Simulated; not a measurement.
We consider CaCl2 (Pnnm, No. 58), described by HSE06 (plane waves, PAW).

Numerical settings: plane-wave cutoff 460 eV, 6×4×4 k mesh (along the axes of the cell as run), Fermi–Dirac smearing 0.01 eV, scalar-relativistic PAW data made under PBE.

Computed at the level's own relaxed cell.

Give the computed band gap.


- band gap = 6.87 eV (on the SCF k mesh) (direct)

Measured, for comparison: band gap 6.9 eV (temperature not stated, no zero-point or thermal correction; as tabulated in Aguado et al. (1999), arXiv:cond-mat/9901145).

Static lattice: no zero-point or thermal effects.

The result took around 50 core-minutes (rough).
